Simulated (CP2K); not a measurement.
# N2O (nitrous oxide): wB97X/cc-pVTZ

Aim: the vertical ionisation energy of N2O (nitrous oxide) at wB97X/cc-pVTZ, from 2 runs. 

The results are computed with CP2K 2026.2.

5 further runs of the same task are left out: 3 that didn't finish, 2 set aside as unsound or not needed.

**Experimental background.**

NIST CCCBDB quotes, for the gas: dipole moment 0.17 D.

The results are compared with them further down.

### Step 1. The system as given

The species is N2O (3 atoms), meant as a singlet with charge 0. SMILES: `N#[N+][O-]`. Geometry: relaxed at PBE0-D4/def2-TZVP.

Bond lengths: N1–N2 1.118 Å, N2–O3 1.174 Å. Angles: N1–N2–O3 180.0°.

### Step 2. The energy at wB97X/cc-pVTZ

File mol.inp:

```
&force_eval
   method QUICKSTEP
   &dft
      basis_set_file_name ./cc_pvtz.basis
      potential_file_name POTENTIAL
      charge 0
      multiplicity 1
      &qs
         method GAPW
         eps_default 1.0E-10
      &end qs
      &mgrid
         cutoff 280
         rel_cutoff 50
         ngrids 4
      &end mgrid
      &poisson
         periodic NONE
         poisson_solver MULTIPOLE
      &end poisson
      &scf
         scf_guess ATOMIC
         eps_scf 1.0E-07
         max_scf 80
         added_mos 10
         &diagonalization
            algorithm STANDARD
         &end diagonalization
         &mixing
            method DIRECT_P_MIXING
            alpha 0.4
         &end mixing
      &end scf
      &xc
         &xc_functional
            &hyb_gga_xc_wb97x
            &end hyb_gga_xc_wb97x
         &end xc_functional
         &hf
            fraction 1.0
            &screening
               eps_schwarz 1.0E-10
               screen_on_initial_p F
            &end screening
            &interaction_potential
               potential_type MIX_CL
               scale_coulomb 0.157706
               scale_longrange 0.842294
               omega 0.3
            &end interaction_potential
            &memory
               max_memory 1050
            &end memory
         &end hf
      &end xc
      &print
         &moments
            periodic F
            reference COM
            max_moment 1
         &end moments
         &mo ON
            energies T
            occupation_numbers T
            ndigits 6
            &each
               qs_scf 0
            &end each
            add_last NUMERIC
         &end mo
         &lowdin ON
         &end lowdin
         &hirshfeld OFF
         &end hirshfeld
      &end print
   &end dft
   &subsys
      &cell
         abc [angstrom] 8 9 7.3
         periodic NONE
      &end cell
      &coord
         N      3.484100     5.509550     3.480700
         N      3.987400     4.524750     3.645800
         O      4.515900     3.490450     3.819300
      &end coord
      &kind N
         basis_set cc-pVTZ
         potential ALL
         lebedev_grid 194
         radial_grid 100
      &end kind
      &kind O
         basis_set cc-pVTZ
         potential ALL
         lebedev_grid 194
         radial_grid 100
      &end kind
   &end subsys
&end force_eval
&global
   project_name mol
   run_type ENERGY
   print_level MEDIUM
&end global
```

Started as:

```console
OMP_NUM_THREADS=1 cp2k.psmp -i mol.inp > mol.out 2>&1
```

Output, cut to the lines that bear on the results:

```text
CP2K| version string:                                       CP2K version 2026.2
[...]
 GLOBAL| Method name                                                        CP2K
[...]
 GLOBAL| Run type                                                         ENERGY
[...]
 DFT| Spin restricted Kohn-Sham (RKS) calculation                            RKS
 DFT| Multiplicity                                                             1
[...]
 DFT| Charge                                                                   0
[...]
 FUNCTIONAL| HYB_GGA_XC_WB97X:
[...]
 QS| Method:                                                                GAPW
[...]
 QS| Density cutoff [a.u.]:                                                140.0
[...]
 QS| Relative density cutoff [a.u.]:                                        25.0
[...]
                             - Atoms:                                          3
[...]
                             - Spherical basis functions:                     90
[...]
 Number of electrons:                                                         22
[...]
     1 P_Mix/Diag. 0.40E+00    6.5     0.78020615      -185.4000880041 -1.85E+02
[...]
    17 DIIS/Diag.  0.72E-07    0.4     0.00000007      -184.6834907509  0.00E+00
  *** SCF run converged in    17 steps ***
[...]
  Overlap energy of the core charge distribution:               0.00000565558986
  Self energy of the core charge distribution:               -168.50927371423774
  Core Hamiltonian energy:                                    -21.24789516851737
  Hartree energy:                                              33.90841414074619
  Exchange-correlation energy:                                 -5.01916686070501
  Hartree-Fock Exchange energy:                                -6.30175639006588
[...]
                     Mulliken Population Analysis
 #  Atom  Element  Kind  Atomic population                           Net charge
       1     N        1          7.170565                             -0.170565
       2     N        1          6.643381                              0.356619
       3     O        2          8.186054                             -0.186054
 # Total charge                             22.000000                  0.000000
[...]
  Dipole moment [Debye]
    X= -0.3875696E-01 Y=  0.7593198E-01 Z= -0.1252465E-01  Total=      0.0861663
 ENERGY| Total FORCE_EVAL ( QS ) energy [hartree]           -184.683490750912569
[...]
```

Wall time 14 s (1 thread of AMD EPYC 9R45 (Zen 5), shared host); peak memory 0.48 GiB.

### Step 3. The doublet cation, same level

File molecule.xyz:

```xyz
3

N     -0.511700     1.001300    -0.167900
N     -0.008400     0.016500    -0.002800
O      0.520100    -1.017800     0.170700
```

File job.inp:

```
&FORCE_EVAL
 METHOD QUICKSTEP
 &DFT
  BASIS_SET_FILE_NAME ./cc_pvtz.basis
  POTENTIAL_FILE_NAME POTENTIAL
  CHARGE 1
  MULTIPLICITY 2
  UKS T
  &QS
   METHOD GAPW
   EPS_DEFAULT 1.0E-10
  &END QS
  &MGRID
   CUTOFF 280
   REL_CUTOFF 50
   NGRIDS 4
  &END MGRID
  # no periodic images
  &POISSON
   PERIODIC NONE
   POISSON_SOLVER MULTIPOLE
  &END POISSON
  # self-consistent field
  &SCF
   SCF_GUESS ATOMIC
   EPS_SCF 1.0E-06
   MAX_SCF 40
   &OT ON
    MINIMIZER CG
    PRECONDITIONER FULL_SINGLE_INVERSE
    LINESEARCH 3PNT
   &END OT
   &OUTER_SCF
    EPS_SCF 1.0E-06
    MAX_SCF 10
   &END OUTER_SCF
  &END SCF
  # exchange and correlation
  &XC
   &XC_FUNCTIONAL
    &HYB_GGA_XC_WB97X
    &END HYB_GGA_XC_WB97X
   &END XC_FUNCTIONAL
   &HF
    FRACTION 1.0
    &SCREENING
     EPS_SCHWARZ 1.0E-10
     SCREEN_ON_INITIAL_P F
    &END SCREENING
    &INTERACTION_POTENTIAL
     POTENTIAL_TYPE MIX_CL
     SCALE_COULOMB 0.157706
     SCALE_LONGRANGE 0.842294
     OMEGA 0.3
    &END INTERACTION_POTENTIAL
    &MEMORY
     MAX_MEMORY 1050
    &END MEMORY
   &END HF
  &END XC
  # extra output
  &PRINT
   &MOMENTS
    PERIODIC F
    REFERENCE COM
    MAX_MOMENT 1
   &END MOMENTS
   &MO_CUBES
    NLUMO 1
    NHOMO -1
    WRITE_CUBE F
   &END MO_CUBES
   &LOWDIN ON
   &END LOWDIN
   &HIRSHFELD OFF
   &END HIRSHFELD
  &END PRINT
 &END DFT
 # structure
 &SUBSYS
  &CELL
   ABC [angstrom] 8 9 7.3
   PERIODIC NONE
  &END CELL
  &TOPOLOGY
   COORD_FILE_NAME molecule.xyz
   COORD_FILE_FORMAT XYZ
   &CENTER_COORDINATES
   &END CENTER_COORDINATES
  &END TOPOLOGY
  &KIND N
   BASIS_SET cc-pVTZ
   POTENTIAL ALL
   LEBEDEV_GRID 194
   RADIAL_GRID 100
  &END KIND
  &KIND O
   BASIS_SET cc-pVTZ
   POTENTIAL ALL
   LEBEDEV_GRID 194
   RADIAL_GRID 100
  &END KIND
 &END SUBSYS
&END FORCE_EVAL
&GLOBAL
 PROJECT job
 RUN_TYPE ENERGY
 PRINT_LEVEL MEDIUM
&END GLOBAL
```

Started as:

```console
OMP_NUM_THREADS=1 cp2k.psmp -i job.inp -o job.out
```

Output, cut to the lines that bear on the results:

```text
CP2K| version string:                                       CP2K version 2026.2
[...]
 GLOBAL| Method name                                                        CP2K
[...]
 GLOBAL| Run type                                                         ENERGY
[...]
 DFT| Spin unrestricted (spin-polarized) Kohn-Sham calculation               UKS
 DFT| Multiplicity                                                             2
[...]
 DFT| Charge                                                                   1
[...]
 FUNCTIONAL| HYB_GGA_XC_WB97X:
[...]
 QS| Method:                                                                GAPW
[...]
 QS| Density cutoff [a.u.]:                                                140.0
[...]
 QS| Relative density cutoff [a.u.]:                                        25.0
[...]
                             - Atoms:                                          3
[...]
                             - Spherical basis functions:                     90
[...]
 Number of electrons:                                                         11
[...]
     1 OT CG       0.64E-01    7.2     0.35614787      -157.1271985561 -1.57E+02
[...]
    25 OT CG       0.13E-01    0.8     0.00000076      -184.2142887695 -4.97E-11
  *** SCF run converged in    25 steps ***
[...]
  Overlap energy of the core charge distribution:               0.00000565558986
  Self energy of the core charge distribution:               -168.50927371423774
  Core Hamiltonian energy:                                    -21.79461801338677
  Hartree energy:                                              34.58074462439384
  Exchange-correlation energy:                                 -4.83748153200694
  Hartree-Fock Exchange energy:                                -6.12944210926632
[...]
                     Mulliken Population Analysis
 #  Atom  Element  Kind  Atomic population (alpha,beta) Net charge  Spin moment
       1     N        1         3.597458     3.165859     0.236683     0.431599
       2     N        1         3.158492     3.302436     0.539072    -0.143944
       3     O        2         4.244050     3.531705     0.224245     0.712345
 # Total charge and spin       11.000000    10.000000     1.000000     1.000000
[...]
  Dipole moment [Debye]
    X= -0.6450157E-01 Y=  0.1301182E+00 Z= -0.2091909E-01  Total=      0.1467270
[...]
 HOMO - LUMO gap [eV] :    8.451558
 ENERGY| Total FORCE_EVAL ( QS ) energy [hartree]           -184.214288769453702
[...]
```

It took 3 min on 1 thread of AMD EPYC 9R45 (Zen 5), shared host; peak memory 0.55 GiB.

### Step 4. What came out

At wB97X/cc-pVTZ:

| quantity | value |
| --- | --- |
| singlet N2O: total energy | -184.68349 Eh |
| singlet N2O: dipole moment | 0.09 D |
| singlet N2O: HOMO energy | -12.08 eV |
| singlet N2O: LUMO energy | 2.33 eV |
| singlet N2O: HOMO–LUMO gap | 14.41 eV |
| doublet cation: total energy | -184.21429 Eh |
| doublet cation: HOMO energy (highest over α and β) | -21.85 eV |
| doublet cation: LUMO energy (lowest over α and β) | -13.40 eV |
| doublet cation: ⟨S²⟩ | 0.776 |
| vertical ionisation energy (to the doublet cation) | 12.768 eV |

The vertical ionisation energy comes to 12.77 eV (294 kcal/mol). The negative HOMO energy of the first species, 12.08 eV, lies 0.69 eV below that difference. At wB97X/cc-pVTZ: The measured dipole moment is 0.17 D (NIST CCCBDB); the computed value is 0.08 D (49 %) too low.
